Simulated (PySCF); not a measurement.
# triplet C3H6O at 6 levels

We compute a comparison of 6 runs (UB3LYP/cc-pVDZ, UBHLYP/cc-pVDZ, UM06-2X/cc-pVDZ, UPBE/cc-pVDZ, UPBE0/cc-pVDZ, UCCSD(T)/cc-pVDZ) of triplet C3H6O. The job is set up through a Python script.

Program for the calculation: PySCF 2.14.0.

**What is known from experiment.**

Propanal, $\mathrm{C_3H_6O}$: measurements on the syn conformer, with gauche for comparison

Millimetre and submillimetre spectroscopy of commercial propanal vapour at about 2 Pa gives the rotational constants of both conformers. For syn, the lower in energy, the vibrational ground state has $A = 16669.62642 \pm 0.00015$, $B = 5893.503711 \pm 0.000049$ and $C = 4598.982111 \pm 0.000048$ MHz, in Watson's A reduction and with one-standard-deviation uncertainties [1]. For gauche, the constants are $A = 26250.664 \pm 0.015$, $B = 4314.9205 \pm 0.0012$ and $C = 4148.0185 \pm 0.0012$ MHz; these are means over the two ground-state substates, fitted in the S reduction [1]. Zero-point motion separates all these constants from those of a static equilibrium geometry by far more than the fit uncertainties, typically by something of the order of 1%.

Stark-effect measurements, quoted from earlier work, give syn dipole components of 1.71 D along the $a$ axis and 1.85 D along $b$; the $c$ component vanishes by the $C_S$ symmetry [1]. The $a$ component of gauche, also an earlier result, is $2.645 \pm 0.005$ D [1]. Each component refers to the principal axes of its own conformer, so the two $a$ values are not rival measurements of one quantity.

Far-infrared spectroscopy, again earlier work, places the first excited aldehyde torsion of syn $135.1\ \mathrm{cm^{-1}}$ above the ground state, and the first excited methyl torsion at $219.9\ \mathrm{cm^{-1}}$ [1]. The methyl-torsion assignments of syn and gauche were interchanged between one earlier study and another [1].

Reflection-absorption infrared spectroscopy of propanal ice exposed to hydrogen atoms at 10 K, followed through an annealing series, shows a band at $860\ \mathrm{cm^{-1}}$ assigned to the $\mathrm{CH_3}$ rocking mode of propanal [2]. This value belongs to the condensed phase, not to the free molecule.

Sources

[1] "Millimeter and Submillimeter Wave Spectroscopy of Propanal" (2017, arXiv:1707.02148)
[2] "Formation of interstellar propanal and 1-propanol ice: a pathway involving solid-state CO hydrogenation" (2019, arXiv:1905.07801)

This is context; the session makes no direct comparison.

**1. The structure to begin with**

The species is C3H6O (10 atoms), meant as a triplet with charge 0. SMILES of the parent species: `CCC=O`. Geometry: relaxed at PBE0-D4/def2-TZVP. That shape belongs to the parent species and isn't relaxed for this state.

Bond lengths: C1–C2 1.524 Å, C2–C3 1.499 Å, C3–O4 1.200 Å, C1–H5 1.091 Å, C1–H6 1.093 Å, C1–H7 1.092 Å, C2–H8 1.091 Å, C2–H9 1.098 Å, C3–H10 1.115 Å. Some angles: C1–C2–C3 111.5°, C2–C3–O4 125.2°, C1–C2–H8 112.1°, C1–C2–H9 109.4°, C3–C2–H8 108.7°, C3–C2–H9 106.9°, C2–C1–H5 110.8°, C2–C1–H6 111.3°, C2–C1–H7 111.1°, C2–C3–H10 114.5°.

**2. The energy at UB3LYP/cc-pVDZ (run 1)**

calc.py reads:

```python
from pyscf import gto, dft

molecule = gto.M(
    atom=[
    ('C', (-0.707700, 0.551310, 0.734520)),
    ('C', (0.009990, -0.611320, 0.059310)),
    ('C', (0.904630, -0.138160, -1.046290)),
    ('O', (0.876860, -0.536860, -2.177460)),
    ('H', (-1.291210, 0.203260, 1.587990)),
    ('H', (0.002580, 1.297550, 1.100060)),
    ('H', (-1.389300, 1.048470, 0.041120)),
    ('H', (-0.687970, -1.346680, -0.344940)),
    ('H', (0.650120, -1.119310, 0.792320)),
    ('H', (1.632020, 0.651720, -0.746620)),
],
    max_memory=1860,
    basis='cc-pvdz',
    verbose=4,
    spin=2,
)

mf = dft.UKS(molecule)
mf.xc = 'b3lyp'
mf.conv_tol = 1e-10
mf.grids.level = 5
mf.kernel()
if not mf.converged:
    mf = mf.newton().run(mf.mo_coeff, mf.mo_occ)

energy = mf.e_tot
print('E(%s) = %.9f' % ('B3LYP', energy))
```

The run is started by

```sh
$ OMP_NUM_THREADS=1 python calc.py
```

The program printed:

```text
PySCF version 2.14.0

[... 59 lines left out ...]
[... the frontier-level lines of each cycle are left out ...]
[... 5 lines left out ...]
[... 5 lines left out ...]
[... 5 lines left out ...]
[... 5 lines left out ...]
[... 5 lines left out ...]
[... 5 lines left out ...]
[... 5 lines left out ...]
[... 5 lines left out ...]

cycle= 9 E= -193.015777439137  delta_E= -1.02e-07  |g|= 0.000103  |ddm|= 0.000591


cycle= 10 E= -193.015777450289  delta_E= -1.12e-08  |g|= 2.01e-05  |ddm|= 0.000195


cycle= 11 E= -193.015777450767  delta_E= -4.77e-10  |g|= 8.27e-06  |ddm|= 5.18e-05


cycle= 12 E= -193.015777450797  delta_E= -3.04e-11  |g|= 4.64e-06  |ddm|= 1.05e-05


Extra cycle  E= -193.015777450794  delta_E= 2.73e-12  |g|= 5.56e-06  |ddm|= 8.38e-06
converged SCF energy = -193.015777450794  <S^2> = 2.0050705  2S+1 = 3.0033784
E(B3LYP) = -193.015777451
```

Wall time 35 s (1 thread of Arm Neoverse V2, shared host); peak memory 0.45 GiB.

**3. The energy at UBHLYP/cc-pVDZ (run 2)**

calc.py reads:

```python
from pyscf import gto, dft

mol = gto.M(
    atom='''
C       -0.707700       0.551310       0.734520
C        0.009990      -0.611320       0.059310
C        0.904630      -0.138160      -1.046290
O        0.876860      -0.536860      -2.177460
H       -1.291210       0.203260       1.587990
H        0.002580       1.297550       1.100060
H       -1.389300       1.048470       0.041120
H       -0.687970      -1.346680      -0.344940
H        0.650120      -1.119310       0.792320
H        1.632020       0.651720      -0.746620
''',
    spin=2,
    verbose=3,
    max_memory=1860,
    basis='cc-pvdz',
)

mf = dft.UKS(mol, xc='bhandhlyp')
mf.grids.level = 5
mf.conv_tol = 1e-10
mf.kernel()
if not mf.converged:
    mf = mf.newton().run(mf.mo_coeff, mf.mo_occ)

etot = mf.e_tot
print(f'total energy: {etot:.8f} hartree')
```

The run is started by

```sh
$ OMP_NUM_THREADS=1 python calc.py
```

The program printed:

```text
WARN: HOMO -0.0725711345277005 >= LUMO -0.325054591554738

converged SCF energy = -192.904517517881  <S^2> = 2.0090898  2S+1 = 3.0060538
total energy: -192.90451752 hartree
```

It took 43 s on 1 thread of Arm Neoverse V2, shared host; peak memory 0.45 GiB.

Run 3 isn't shown in full; the table further down has it.

**4. The energy at UPBE/cc-pVDZ (run 4)**

geometry.xyz reads:

```xyz
10

C     -0.707700     0.551310     0.734520
C      0.009990    -0.611320     0.059310
C      0.904630    -0.138160    -1.046290
O      0.876860    -0.536860    -2.177460
H     -1.291210     0.203260     1.587990
H      0.002580     1.297550     1.100060
H     -1.389300     1.048470     0.041120
H     -0.687970    -1.346680    -0.344940
H      0.650120    -1.119310     0.792320
H      1.632020     0.651720    -0.746620
```

calc.py reads:

```python
from pyscf import gto, dft

system = gto.M(
    atom='geometry.xyz',
    spin=2,
    basis='cc-pvdz',
    verbose=4,
    charge=0,
    max_memory=1860,
)

ks = dft.UKS(system, xc='pbe')
ks.grids.level = 5
ks.conv_tol = 1e-10
ks.kernel()
if not ks.converged:
    ks = ks.newton().run(ks.mo_coeff, ks.mo_occ)

e_final = ks.e_tot
print('Final energy', e_final)
```

The run is started by

```sh
$ OMP_NUM_THREADS=1 python calc.py
```

The program printed:

```text
PySCF version 2.14.0

[... 62 lines left out ...]
[... the frontier-level lines of each cycle are left out ...]
[... 5 lines left out ...]
[... 5 lines left out ...]
[... 5 lines left out ...]
[... 5 lines left out ...]
[... 5 lines left out ...]
[... 5 lines left out ...]
[... 5 lines left out ...]
[... 5 lines left out ...]
[... 5 lines left out ...]

cycle= 10 E= -192.769258325771  delta_E= -3.91e-09  |g|= 4.67e-05  |ddm|= 0.000196


cycle= 11 E= -192.769258326796  delta_E= -1.02e-09  |g|= 2.07e-05  |ddm|= 9.61e-05


cycle= 12 E= -192.76925832703  delta_E= -2.35e-10  |g|= 1.89e-06  |ddm|= 3.32e-05


cycle= 13 E= -192.769258327032  delta_E= -2.16e-12  |g|= 8.85e-07  |ddm|= 4.04e-06


Extra cycle  E= -192.769258327033  delta_E= -5.68e-13  |g|= 1.55e-06  |ddm|= 3.08e-06
converged SCF energy = -192.769258327033  <S^2> = 2.0027687  2S+1 = 3.0018452
Final energy -192.76925832703284
```

It took 35 s on 1 thread of Arm Neoverse V2, shared host; peak memory 0.45 GiB.

Run 5 isn't shown in full; the table further down has it.

**5. A single-point energy at UCCSD(T)/cc-pVDZ (run 6)**

job.py reads:

```python
from pyscf import gto, scf, cc

mol = gto.M(
    atom='''
C     -1.337359     1.041825     1.388042
C      0.018878    -1.155227     0.112080
C      1.709503    -0.261085    -1.977202
O      1.657025    -1.014518    -4.114803
H     -2.440033     0.384106     3.000866
H      0.004875     2.452014     2.078812
H     -2.625397     1.981321     0.077706
H     -1.300075    -2.544856    -0.651842
H      1.228549    -2.115189     1.497268
H      3.084071     1.231572    -1.410907
''',
    max_memory=1860,
    spin=2,
    basis='cc-pvdz',
    unit='bohr',
    charge=0,
    verbose=3,
)

mf = scf.UHF(mol)
mf.conv_tol = 1e-10
mf.kernel()
if not mf.converged:
    mf = mf.newton().run(mf.mo_coeff, mf.mo_occ)

mycc = cc.CCSD(mf, frozen=4)
mycc.kernel()
e_t = mycc.ccsd_t()
energy = mycc.e_tot + e_t
print('E(%s) = %.9f' % ('CCSD(T)', energy))
```

The run is started by

```sh
$ OMP_NUM_THREADS=1 python job.py
```

The program printed:

```text
WARN: HOMO 0.00795994043632353 >= LUMO -0.293930068140083

converged SCF energy = -191.855625718381  <S^2> = 2.016281  2S+1 = 3.0108344
E(UCCSD) = -192.4614661578539  E_corr = -0.6058404394730887
UCCSD(T) correction = -0.0167227902460746
E(CCSD(T)) = -192.478188948
```

Run time: 3.5 min. Hardware: 1 thread of Arm Neoverse V2, shared host; peak memory 2 GiB.

**6. Overview of the runs**

| run | level | integration grid | frozen core orbitals | energy (Eh) | dipole moment (D) of the reference | HOMO energy (eV) | ⟨S²⟩ | wall time |
| --- | --- | --- | --- | --- | --- | --- | --- | --- |
| 1 | UB3LYP/cc-pVDZ | 5 | – | -193.015777 | 1.56 | -3.13 | 2.005 | 35 s |
| 2 | UBHLYP/cc-pVDZ | 5 | – | -192.904518 | 1.47 | -4.80 | 2.009 | 43 s |
| 3 | UM06-2X/cc-pVDZ | 5 | – | -192.918381 | 1.58 | -4.57 | 2.005 | 89 s |
| 4 | UPBE/cc-pVDZ | 5 | – | -192.769258 | 1.61 | -1.92 | 2.003 | 35 s |
| 5 | UPBE0/cc-pVDZ | 5 | – | -192.792623 | 1.57 | -3.43 | 2.006 | 34 s |
| 6 | UCCSD(T)/cc-pVDZ | – | 4 | -192.478189 | 1.32 | -7.23 | 2.016 | 3.5 min |

**7. Results**

| quantity | value |
| --- | --- |
| run 6: total energy | -192.47819 Eh |
| run 6: dipole moment (Hartree–Fock density) | 1.32 D |
| run 6: HOMO energy (Hartree–Fock orbitals) (highest over α and β) | -7.23 eV |
| run 6: LUMO energy (Hartree–Fock orbitals) (lowest over α and β) | 2.05 eV |
| run 6: correlation energy (4 core orbitals frozen) | -622.6 mEh |
| run 6: (T) correction | -16.72 mEh |
| run 6: ⟨S²⟩ of the reference determinant | 2.016 |
| run 6: T1 diagnostic | 0.023 |

Over runs 1, 2, 3, 4, 5 the dipole moment (its size) runs from 1.47 D (UBHLYP/cc-pVDZ) to 1.61 D (UPBE/cc-pVDZ). Totals of different functionals can't be ranked against each other. All runs together took 7.5 min, the longest 3.5 min.
